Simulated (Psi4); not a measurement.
# OF2 (oxygen difluoride): M06-2X/cc-pVTZ

Aim: the vertical ionisation energy of OF2 (oxygen difluoride) at M06-2X/cc-pVTZ, from 2 runs. 

The results are computed with Psi4 1.11.

2 further runs of the same task are left out: 2 set aside as unsound or not needed.

**What was measured.**

From NIST CCCBDB, for the gas: dipole moment 0.3 D.

The runs below are set against these values where they give the same quantity.

## Step 1: The structure to begin with

The species is OF2 (3 atoms), meant as a singlet with charge 0. SMILES: `FOF`. The shape is that of a PBE0-D4/def2-TZVP optimisation.

Bond lengths: F1–O2 1.381 Å, O2–F3 1.381 Å. Angles: F1–O2–F3 103.9°.

## Step 2: Energy and forces at M06-2X/cc-pVTZ

input.in

```
memory 2200 MB

molecule system {
  0 1
  F      0.953290    -0.339960     0.488270
  O      0.000520     0.563910     0.062040
  F     -0.953810    -0.223960    -0.550310
  symmetry c1
}

set globals {
  basis cc-pVTZ
  puream true
  e_convergence 1e-09
  d_convergence 1e-08
  scf_type pk
  dft_radial_points 99
  dft_spherical_points 590
}

energy_value, wavefunction = gradient('m06-2x', return_wfn=True)
```

The run is started by

```
$ psi4 -n 1 input.in input.out
```

input.out:

```text
Psi4 1.11 release

gradient() will perform analytic gradient computation.

   => Loading Basis Set <=

    Name: CC-PVTZ
    Role: ORBITAL
    Keyword: BASIS

         ---------------------------------------------------------
                                   SCF
                              RKS Reference
                        1 Threads,   2098 MiB Core
         ---------------------------------------------------------

  ==> Geometry <==

    Molecular point group: c1
    Full point group: Cs

    Geometry (in Angstrom), charge = 0, multiplicity = 1:

       Center              X                  Y                   Z               Mass
    ------------   -----------------  -----------------  -----------------  -----------------
         F            1.072255051910    -0.310002745628     0.000000000000    18.998403162730
         O            0.032097056425     0.598014328621    -0.000000000000    15.994914619570
         F           -1.099277832333    -0.193470522396     0.000000000000    18.998403162730

  Running in c1 symmetry.

  Rotational constants: A =      2.06805  B =      0.37526  C =      0.31762 [cm^-1]
  Rotational constants: A =  61998.71924  B =  11249.89320  C =   9522.07758 [MHz]
  Nuclear repulsion =   74.899326329014286

  Charge       = 0
  Multiplicity = 1
  Electrons    = 26
  Nalpha       = 13
  Nbeta        = 13

  ==> Algorithm <==

  SCF Algorithm Type is PK.
  DIIS enabled.
  MOM disabled.
  Fractional occupation disabled.
  Guess Type is SAD.
  Energy threshold   = 1.00e-09
  Density threshold  = 1.00e-08
  Integral threshold = 1.00e-12

  ==> Primary Basis <==

  Basis Set: CC-PVTZ
    Blend: CC-PVTZ
    Number of shells: 30
    Number of basis functions: 90
    Number of Cartesian functions: 105
    Spherical Harmonics?: true
    Max angular momentum: 3

  ==> DFT Potential <==

   => LibXC <=

    Version 7.1.2

   => Composite Functional: M06-2X <=

    Deriv               =              1
    GGA                 =           TRUE
    Meta                =           TRUE

    Exchange Hybrid     =           TRUE
    MP2 Hybrid          =          FALSE

   => Exchange Functionals <=

    1.0000   XC_HYB_MGGA_X_M06_2X

   => Exact (HF) Exchange <=

    0.5400               HF

   => Correlation Functionals <=

    1.0000   XC_MGGA_C_M06_2X

   => LibXC Density Thresholds  <==

    XC_MGGA_C_M06_2X:  1.00E-12
    XC_HYB_MGGA_X_M06_2X:  1.00E-15

   => Molecular Quadrature <=

    Radial Scheme          =       TREUTLER
    Pruning Scheme         =           NONE
    Nuclear Scheme         =       TREUTLER

    Blocking Scheme        =         OCTREE
    BS radius alpha        =              1
    Pruning alpha          =              1
    Radial Points          =             99
    Spherical Points       =            590
    Total Points           =         166978
    Total Blocks           =           1297
    Max Points             =            256
    Max Functions          =             90
    Weights Tolerance      =       1.00E-15

  ==> Integral Setup <==

  Using in-core PK algorithm.
   Calculation information:
      Number of atoms:                   3
      Number of AO shells:              30
      Number of primitives:             78
      Number of atomic orbitals:       105
      Number of basis functions:        90

      Integral cutoff                 1.00e-12
      Number of threads:                 1

  Performing in-core PK
  Using 16773120 doubles for integral storage.
  We computed 107721 shell quartets total.
  Whereas there are 108345 unique shell quartets.

  ==> DiskJK: Disk-Based J/K Matrices <==

    J tasked:                  Yes
    K tasked:                  Yes
    wK tasked:                  No
    Memory [MiB]:              627
    Schwarz Cutoff:          1E-12

  Cached 100.0% of DFT collocation blocks in 0.923 [GiB].

  Minimum eigenvalue in the overlap matrix is 7.8656116729E-03.
  Reciprocal condition number of the overlap matrix is 2.0838209039E-03.
    Using symmetric orthogonalization.

  ==> Pre-Iterations <==

  SCF Guess: Superposition of Atomic Densities via on-the-fly atomic UHF (no occupation information).

   -------------------------
    Irrep   Nso     Nmo
   -------------------------
     A         90      90
   -------------------------
    Total      90      90
   -------------------------

  ==> Iterations <==

                        Total Energy        Delta E     RMS |[F,P]|

   @RKS iter SAD:  -274.15950060441747   -2.74160e+02   0.00000e+00
   @RKS iter   1:  -274.61969677189916   -4.60196e-01   4.43445e-03 DIIS/ADIIS
   @RKS iter   2:  -274.60023297886943    1.94638e-02   5.36486e-03 DIIS/ADIIS
   @RKS iter   3:  -274.66397208104166   -6.37391e-02   1.15050e-03 DIIS/ADIIS
   @RKS iter   4:  -274.66700351796669   -3.03144e-03   1.61147e-04 DIIS/ADIIS
   @RKS iter   5:  -274.66706714099786   -6.36230e-05   4.79063e-05 DIIS
   @RKS iter   6:  -274.66707421916885   -7.07817e-06   6.78611e-06 DIIS
   @RKS iter   7:  -274.66707464256854   -4.23400e-07   1.55233e-06 DIIS
   @RKS iter   8:  -274.66707466058841   -1.80199e-08   3.41387e-07 DIIS
   @RKS iter   9:  -274.66707466124228   -6.53870e-10   6.36837e-08 DIIS
   @RKS iter  10:  -274.66707466127048   -2.81943e-11   1.88234e-08 DIIS
   @RKS iter  11:  -274.66707466127195   -1.47793e-12   1.46971e-08 DIIS
   @RKS iter  12:  -274.66707466127281   -8.52651e-13   2.82371e-09 DIIS
  Energy and wave function converged.

  ==> Post-Iterations <==

   Electrons on quadrature grid:
      Ntotal   =   26.0000005176 ; deviation = 5.176e-07

    Orbital Energies [Eh]
    ---------------------

    Doubly Occupied:

       1A    -25.333686     2A    -25.333673     3A    -19.859324
       4A     -1.512138     5A     -1.390529     6A     -1.073667
       7A     -0.711344     8A     -0.679972     9A     -0.672368
      10A     -0.577393    11A     -0.548632    12A     -0.541389
      13A     -0.435348

    Virtual:

      14A     -0.006990    15A      0.027561    16A      0.559955
      17A      0.562496    18A      0.595938    19A      0.717899
      20A      0.741313    21A      0.762737    22A      0.809191
      23A      0.811393    24A      0.877292    25A      0.921803
      26A      1.330491    27A      1.359607    28A      1.377782
      29A      1.387064    30A      1.511556    31A      1.896098
      32A      1.928472    33A      1.969175    34A      1.996759
      35A      2.043377    36A      2.095986    37A      2.173686
      38A      2.397159    39A      2.414674    40A      2.570597
      41A      2.648819    42A      2.730106    43A      3.592446
      44A      3.817900    45A      3.932184    46A      4.482867
      47A      4.488351    48A      4.530897    49A      4.535701
      50A      4.716523    51A      4.813713    52A      4.985765
      53A      5.062573    54A      5.159567    55A      5.162227
      56A      5.166974    57A      5.614161    58A      5.709216
      59A      6.184585    60A      6.212558    61A      6.280794
      62A      6.520619    63A      6.735174    64A      6.854101
      65A      6.866828    66A      6.867149    67A      6.867151
      68A      6.868286    69A      6.891768    70A      6.900074
      71A      6.945284    72A      7.152517    73A      7.233908
      74A      7.273908    75A      7.350960    76A      7.406262
      77A      7.831596    78A      7.926065    79A      8.226064
      80A      8.236256    81A      8.236958    82A      8.252134
      83A      8.567900    84A      8.595602    85A      8.597632
      86A      8.694511    87A      9.249878    88A      9.619773
      89A     10.476124    90A     10.546226

    Final Occupation by Irrep:
              A
    DOCC [    13 ]
    NA   [    13 ]
    NB   [    13 ]

  @RKS Final Energy:  -274.66707466127281

   => Energetics <=

    Nuclear Repulsion Energy =             74.8993263290142863
    One-Electron Energy =                -530.1969358334978324
    Two-Electron Energy =                 194.6676449646647598
    DFT Exchange-Correlation Energy =     -14.0371101214540115
    Empirical Dispersion Energy =           0.0000000000000000
    VV10 Nonlocal Energy =                  0.0000000000000000
    Total Energy =                       -274.6670746612728067

Computation Completed

Properties will be evaluated at   0.000000,   0.000000,   0.000000 [a0]

Properties computed using the SCF density matrix

 Multipole Moments:

 ------------------------------------------------------------------------------------
     Multipole            Electronic (a.u.)      Nuclear  (a.u.)        Total (a.u.)
 ------------------------------------------------------------------------------------

 L = 1.  Multiply by 2.5417464519 to convert [e a0] to [Debye]
 Dipole X            :         -0.0195191            0.0256463            0.0061272
 Dipole Y            :         -0.3639041            0.4778271            0.1139230
 Dipole Z            :          0.0000000           -0.0000000            0.0000000
 Magnitude           :                                                    0.1140877

 ------------------------------------------------------------------------------------

	total time  =         25 seconds =       0.42 minutes

         ------------------------------------------------------------
                                   SCF GRAD
         ------------------------------------------------------------

  ==> Geometry <==

    Molecular point group: c1
    Full point group: Cs

    Geometry (in Angstrom), charge = 0, multiplicity = 1:

       Center              X                  Y                   Z               Mass
    ------------   -----------------  -----------------  -----------------  -----------------
         F            1.072255051910    -0.310002745628     0.000000000000    18.998403162730
         O            0.032097056425     0.598014328621    -0.000000000000    15.994914619570
         F           -1.099277832333    -0.193470522396     0.000000000000    18.998403162730

  Nuclear repulsion =   74.899326329014286

  ==> Basis Set <==

  Basis Set: CC-PVTZ
    Blend: CC-PVTZ
    Number of shells: 30
    Number of basis functions: 90
    Number of Cartesian functions: 105
    Spherical Harmonics?: true
    Max angular momentum: 3

  ==> DirectJKGrad: Integral-Direct SCF Gradients <==

    Gradient:                    1
    J tasked:                  Yes
    K tasked:                  Yes
    wK tasked:                  No
    Integrals threads:           1
    Schwarz Cutoff:          1E-12

  ==> DFT Potential <==

   => LibXC <=

    Version 7.1.2

   => Composite Functional: M06-2X <=

    Deriv               =              1
    GGA                 =           TRUE
    Meta                =           TRUE

    Exchange Hybrid     =           TRUE
    MP2 Hybrid          =          FALSE

   => Exchange Functionals <=

    1.0000   XC_HYB_MGGA_X_M06_2X

   => Exact (HF) Exchange <=

    0.5400               HF

   => Correlation Functionals <=

    1.0000   XC_MGGA_C_M06_2X

   => LibXC Density Thresholds  <==

    XC_MGGA_C_M06_2X:  1.00E-12
    XC_HYB_MGGA_X_M06_2X:  1.00E-15

   => Molecular Quadrature <=

    Radial Scheme          =       TREUTLER
    Pruning Scheme         =           NONE
    Nuclear Scheme         =       TREUTLER

    Blocking Scheme        =         OCTREE
    BS radius alpha        =              1
    Pruning alpha          =              1
    Radial Points          =             99
    Spherical Points       =            590
    Total Points           =         166978
    Total Blocks           =           1297
    Max Points             =            256
    Max Functions          =             90
    Weights Tolerance      =       1.00E-15

  -Total Gradient:
     Atom            X                  Y                   Z
    ------   -----------------  -----------------  -----------------
       1        0.005507631566    -0.001927230589    -0.000000000000
       2        0.000179589739     0.003244252558    -0.000000000000
       3       -0.005687955845    -0.001330699239     0.000000000000

	total time  =         16 seconds =       0.27 minutes

    Psi4 run time: 0:00:41.78
```

It took 45 s on 1 thread of Intel Xeon at 2.50GHz (Skylake/Cascade Lake), shared host; peak memory 1.3 GiB.

[end of part 1 of 2]
